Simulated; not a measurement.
# Cl2 with CH3Cl: superposition error and deformation, part 3 of 3

Gaussian basis. Earlier steps stand in the parts before.

## (25) B97M-V/def2-TZVPPD

The inputs:

free-a/in.yaml

```yaml
crystal:
  periodic: [false, false, false]
  atoms:
    - {symbol: Cl, position_ang: [0.416501, 0.000973, -3.976779]}
    - {symbol: Cl, position_ang: [-0.456855, 0.058869, -2.198123]}
basis:
  gaussian: {orbitals: "def2-TZVPPD.json"}
hamiltonian: {xc: {name: B97M-V}}
```

free-b/in.yaml

```yaml
crystal:
  periodic: [false, false, false]
  atoms:
    - {symbol: C, position_ang: [0.144399, -0.023869, 1.285975]}
    - {symbol: Cl, position_ang: [-1.510715, 0.120629, 0.666795]}
    - {symbol: H, position_ang: [0.720878, 0.830831, 0.939941]}
    - {symbol: H, position_ang: [0.577010, -0.947804, 0.909446]}
    - {symbol: H, position_ang: [0.108881, -0.039628, 2.372745]}
basis:
  gaussian: {orbitals: "def2-TZVPPD.json"}
hamiltonian: {xc: {name: B97M-V}}
```

Each run has its own folder and the same command.

Command:

```sh
> dft run in.yaml --threads 4 --pin off --events-out ev --progress --plain --max-ram 9574MiB
```

free-a printed (excerpt; [...] marks lines left out):

```text
Functional definition: B97M-V
  name "B97M-V"
  cite "Mardirossian & Head-Gordon, J. Chem. Phys. 142, 074111 (2015) doi:10.1063/1.4907719"
  cite "Becke, J. Chem. Phys. 107, 8554 (1997) doi:10.1063/1.475007"
  cite "Vydrov & Van Voorhis, J. Chem. Phys. 133, 244103 (2010) doi:10.1063/1.3521275"
  # Of w^i u^j: cxij and so on, Table III.
[...]
  gx(w, u) = cx00 + cx01*u + cx02*u^2 + (cx10 + cx11*u)*w
[...]
  gos(w, u) = cos00 + cos01*u + cos03*u^3 + cos10*w + cos32*w^3*u^2
[...]
      + integral(e_c_pw_mod_opposite_spin*gos(b97_w_opposite, b97_u_opposite)) + vv10(b, c)
648 factors; their error is unknown
[...]
mean field -25038.55716692 eV, -920.1500041406 hartree, gradient 1.6e-5 eV, S^2 0.000000; 0 other end points of the search recorded, 0 dependent functions left out
reference -25038.55724679 eV, -920.1500070757 hartree; 17, 17 occupied and 85, 85 virtual orbitals, 648 factors
Total energy: -25038.55724679 eV, -920.1500070757 hartree
```

free-b printed (excerpt; [...] marks lines left out):

```text
[... 5 set-up lines as earlier in the session ...]
  # Of w^i u^j: cxij and so on, Table III.
[...]
  gx(w, u) = cx00 + cx01*u + cx02*u^2 + (cx10 + cx11*u)*w
[...]
  gos(w, u) = cos00 + cos01*u + cos03*u^3 + cos10*w + cos32*w^3*u^2
[...]
      + integral(e_c_pw_mod_opposite_spin*gos(b97_w_opposite, b97_u_opposite)) + vv10(b, c)
675 factors; their error is unknown
[...]
mean field -13606.20228075 eV, -500.0187112025 hartree, gradient 5.6e-5 eV, S^2 0.000000; 0 other end points of the search recorded, 0 dependent functions left out
reference -13606.20235137 eV, -500.0187137978 hartree; 13, 13 occupied and 126, 126 virtual orbitals, 675 factors
Total energy: -13606.20235137 eV, -500.0187137978 hartree
```

They took 1.3 s (free-a), 2.5 s (free-b) on 4 threads of Arm Neoverse V1, shared host.

## (26) HSE06-D4/def2-TZVPPD

Each input of step 25 (free-a, free-b) changes in the same lines:

```diff
-hamiltonian: {xc: {name: B97M-V}}
+hamiltonian: {xc: hse06, dispersion: d4}
```

One command serves all of them, each in its own folder.

Command:

```sh
> dft run in.yaml --threads 4 --pin off --events-out ev --progress --plain --max-ram 9574MiB
```

Output in free-a (excerpt; [...] marks lines left out):

```text
[... 6 set-up lines as earlier in the session ...]
[...]
668 factors; their error is unknown
41 factors; integrals over basis functions are off by at most 3.0e-4 eV
[...]
mean field -25036.54278095 eV, -920.0759768215 hartree, gradient 7.8e-5 eV, S^2 0.000000; 0 other end points of the search recorded, 0 dependent functions left out
reference -25036.54283255 eV, -920.0759787181 hartree; 17, 17 occupied and 85, 85 virtual orbitals, 668 factors
Total energy: -25036.56625189 eV, -920.0768393630 hartree
```

Log of free-b (excerpt; [...] marks lines left out):

```text
[... 6 set-up lines as earlier in the session ...]
[...]
685 factors; their error is unknown
66 factors; integrals over basis functions are off by at most 1.8e-5 eV
[...]
mean field -13603.69946991 eV, -499.9267346007 hartree, gradient 6.2e-5 eV, S^2 0.000000; 0 other end points of the search recorded, 0 dependent functions left out
reference -13603.69951775 eV, -499.9267363585 hartree; 13, 13 occupied and 126, 126 virtual orbitals, 685 factors
Total energy: -13603.73715075 eV, -499.9281193457 hartree
```

Times: 0.55 s (free-a), 0.91 s (free-b) on 4 threads of Arm Neoverse V1, shared host.

## (27) CCSD(T)/def2-TZVPPD

The same edit goes into each in.yaml of step 26 (free-a, free-b):

```diff
-hamiltonian: {xc: hse06, dispersion: d4}
+correlation: {method: ccsd_t}
```

The same command starts each run, in its folder.

Command:

```sh
> dft run in.yaml --threads 4 --pin off --events-out ev --progress --plain --max-ram 9574MiB
```

Log of free-a (excerpt; [...] marks lines left out):

```text
[... 4 set-up lines as earlier in the session ...]
[...]
597 factors; integrals over basis functions are off by at most 9.7e-4 eV
[...]
mean field -25006.84278723 eV, -918.9845221839 hartree, gradient 2.3e-6 eV, S^2 0.000000; 0 other end points of the search recorded, 0 dependent functions left out
10 core orbitals not correlated: weight in the atoms' cores, before any rotation towards them, 1.000 or more for the frozen orbitals, at most 0.000 for the correlated occupied ones
reference -25006.84278723 eV, -918.9845221839 hartree; 7, 7 occupied and 85, 85 virtual orbitals, 597 factors
second order -10.39253746 eV of doubles, -0.00000000 eV of singles
cycle   1  -10.98835950 eV  change   -6.0e-1 eV  update   6.3e-2
[...]
cycle   9  -11.29340766 eV  change   -7.8e-7 eV  update   4.9e-6
perturbative correction -0.50324935 eV, -0.0184940727 hartree
Total energy: -25018.63944425 eV, -919.4180413331 hartree
```

free-b printed (excerpt; [...] marks lines left out):

```text
[... 4 set-up lines as earlier in the session ...]
[...]
789 factors; integrals over basis functions are off by at most 1.1e-3 eV
[...]
mean field -13582.33992483 eV, -499.1417857967 hartree, gradient 2.8e-6 eV, S^2 0.000000; 0 other end points of the search recorded, 0 dependent functions left out
6 core orbitals not correlated: weight in the atoms' cores, before any rotation towards them, 1.000 or more for the frozen orbitals, at most 0.000 for the correlated occupied ones
reference -13582.33992483 eV, -499.1417857967 hartree; 7, 7 occupied and 126, 126 virtual orbitals, 789 factors
second order -10.21185358 eV of doubles, -0.00000000 eV of singles
cycle   1  -10.77186366 eV  change   -5.6e-1 eV  update   5.9e-2
[...]
cycle   8  -11.05430919 eV  change   -1.0e-5 eV  update   1.2e-5
perturbative correction -0.43162401 eV, -0.0158618899 hartree
Total energy: -13593.82585804 eV, -499.5638860567 hartree
```

Wall times: 0.9 s (free-a), 2.2 s (free-b) on 4 threads of Arm Neoverse V1, shared host; peak memory 0.56 GiB.

## (28) The split

```tsv
method	interaction with counterpoise (kJ/mol)	without	superposition error	deformation	binding energy
PBE-D4	-15.23	-16.07	0.84	-0.44	-15.67
revPBE-D4	-12.43	-13.28	0.85	-0.64	-13.07
BLYP-D4	-13.51	-14.35	0.84	-1.35	-14.86
r2SCAN-D4	-14.22	-15.05	0.84	-0.16	-14.38
B97M-V	-13.24	-14.19	0.95	0.12	-13.12
PBE0-D4	-11.42	-12.23	0.81	0.27	-11.15
B3LYP-D4	-11.40	-12.19	0.79	-0.62	-12.02
HSE06-D4	-11.59	-12.40	0.81	0.25	-11.34
wB97X-V	-8.33	-9.08	0.75	0.32	-8.00
wB97M-V	-8.96	-9.60	0.64	0.01	-8.95
B2PLYP	-5.79	-7.35	1.56	-0.35	-6.14
Hartree-Fock	5.70	4.85	0.85	0.38	6.08
MP2	-9.18	-12.61	3.43	0.08	-9.10
CCSD	-3.67	-6.95	3.28	-0.28	-3.95
CCSD(T)	-5.79	-9.40	3.61	-0.51	-6.30
```

## (29) Outcome

The summary covers parts 1 to 3.

| quantity | value |
| --- | --- |
| interaction, CCSD(T) | -5.79 kJ/mol |
| superposition error | 3.61 kJ/mol |
| deformation | -0.51 kJ/mol |
| binding energy | -6.30 kJ/mol |

In words: In this basis the superposition error is 3.61 kJ/mol for CCSD(T) and 0.81 kJ/mol on average for the plain functionals: correlated methods borrow far more, since they need many more functions to converge. The free shapes are PBE0-D4 minima, so other methods can show a small negative deformation energy.
